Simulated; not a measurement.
# Si2HO+ (singlet): trial inputs and their diagnosis

3 inputs are run for Si2HO+ (singlet) as typed; the log has to tell whether the result can be used and what must change.

The runs use an electronic-structure code, Gaussian basis; the settings change from run to run.

22 further runs of the same task are left out: 7 that didn't finish, 15 set aside as unsound or not needed.

## Step 1: What is computed

The geometry is a PBE0/def2-TZVP stationary point (not a proven minimum) of the parent state, kept for this charge and spin.

4 atoms, charge 1, spin multiplicity 1.

Atoms are counted from 1 here; the program's logs count them from 0.

Bond lengths: Si1–O2 1.618 Å, O2–Si3 1.672 Å, Si3–H4 1.536 Å. Angles: Si1–O2–Si3 174.1°, O2–Si3–H4 95.2°.

## Step 2: Attempt 1

Contents of in.yaml:

```yaml
crystal:
  periodic: [false, false, false]
  atoms:
    - {symbol: Si, position_ang: [0.000000, 0.019217, 1.662780]}
    - {symbol: O, position_ang: [0.000000, 0.046850, 0.045269]}
    - {symbol: Si, position_ang: [0.000000, -0.096716, -1.620718]}
    - {symbol: H, position_ang: [0.000000, 1.415798, -1.890609]}
basis:
  gaussian: {orbitals: def2-mTZVP}
total_charge: 1
correlation: {method: sc_nevpt2, electrons: valence, active_space: {window: {electrons: 2, orbitals: 2}, states: [{multiplicity: 1, weights: [1, 1]}], root: 2}}
```

Command:

```
$ dft run in.yaml --threads 1 --pin off --events-out ev --progress --plain --max-ram 2393MiB
```

Log:

```text
Error: the active space averages no state 2, counted from zero
```

Run time: 0.03 s. Hardware: 1 thread of Arm Neoverse V1, shared host.

Diagnosis: The run was refused. The root asked for lies beyond the states averaged. To mend it, average more states or name a lower root.

## Step 3: Attempt 2

Contents of in.yaml:

```yaml
crystal:
  periodic: [false, false, false]
  atoms:
    - {symbol: Si, position_ang: [0.000000, 0.019217, 1.662780]}
    - {symbol: O, position_ang: [0.000000, 0.046850, 0.045269]}
    - {symbol: Si, position_ang: [0.000000, -0.096716, -1.620718]}
    - {symbol: H, position_ang: [0.000000, 1.415798, -1.890609]}
basis:
  gaussian: {orbitals: cc-pVDZ}
total_charge: 1
hamiltonian: {xc: pbe}
correlation: {method: sc_nevpt2, electrons: outside_noble_gas, active_space: {window: {electrons: 2, orbitals: 2}}}
```

Launched as before.

Log:

```text
Error: invalid value for `correlation.active_space`: it starts from restricted Hartree–Fock orbitals; set hamiltonian.xc: hf without magnetization.spin_polarized
```

Wall time 0.03 s (1 thread of Arm Neoverse V1, shared host).

Diagnosis: The run was refused. An active space is asked on a functional's orbitals. Cure: start from Hartree-Fock.

## Step 4: Attempt 3

Contents of in.yaml:

```yaml
crystal:
  periodic: [false, false, false]
  atoms:
    - {symbol: Si, position_ang: [0.000000, 0.010170, 0.879943]}
    - {symbol: O, position_ang: [0.000000, 0.024793, 0.023956]}
    - {symbol: Si, position_ang: [0.000000, -0.051182, -0.857684]}
    - {symbol: H, position_ang: [0.000000, 0.749240, -1.000510]}
basis:
  gaussian: {orbitals: def2-SVP, fitting: {mean_field: def2-universal-jkfit}}
total_charge: 1
magnetization: {spin_polarized: false}
correlation: {method: mp2, electrons: outside_noble_gas}
scf: {lower_state_search: off}
```

Launched as before.

Log:

```text
Functional definition: HF
  name "HF"
  cite "Fock, Z. Phys. 61, 126 (1930) doi:10.1007/BF01340294"
  parent pbe
  exchange = exact_x
  correlation = 0
these checks for a lower state are left out or cut short: stability, starts, cluster_reference, orbital_swaps, neighbouring_geometries, increment
351 factors; integrals over basis functions are off by at most 8.0e-2 eV
mean field evaluation 1: about -17606.1962 eV, gradient 1.0e2 eV
mean field evaluation 2: about -17618.0763 eV, gradient 6.3e1 eV
mean field evaluation 4: about -17624.1042 eV, gradient 9.7e-1 eV
mean field evaluation 8: about -17624.1219 eV, gradient 1.1e-6 eV
mean field -17624.12188211 eV, -647.6745331085 hartree, gradient 1.1e-6 eV, S^2 0.000000; 0 other end points of the search recorded, 0 dependent functions left out
11 core orbitals not correlated: weight in the atoms' cores, before any rotation towards them, 0.992 or more for the frozen orbitals, at most 0.006 for the correlated occupied ones
reference -17624.12188211 eV, -647.6745331085 hartree; 7, 7 occupied and 37, 37 virtual orbitals, 351 factors
second order -7.57804723 eV of doubles, -0.00000000 eV of singles
Total energy: -17631.69992934 eV, -647.9530212077 hartree
Checks for a lower state left out: stability, starts, cluster_reference, orbital_swaps, neighbouring_geometries, increment
```

Run time: 0.18 s. Hardware: 1 thread of Arm Neoverse V1, shared host.

What is wrong: The run converged, which proves nothing about the input. The coordinates are scaled by the bohr-ångström factor. The shortest distance is 0.81 Å, against 1.54 Å in the geometry of step 1. Its energy belongs to another geometry. Fix: restore the coordinates in ångström.

## Step 5: How the runs ended

| attempt | level | ended | cause | time |
| --- | --- | --- | --- | --- |
| 1 | NEVPT2(2,2)/def2-mTZVP | refused | the root asked for lies beyond the states averaged | 0.03 s |
| 2 | NEVPT2(2,2)/cc-pVDZ | refused | an active space is asked on a functional's orbitals | 0.03 s |
| 3 | MP2 on RHF/def2-SVP | converged | the coordinates are scaled by the bohr-ångström factor | 0.18 s |

2 refused, 1 converged. The input that converges on a wrong geometry or spin is the dangerous one: no error points at it, so geometry and ⟨S²⟩ have to be checked.
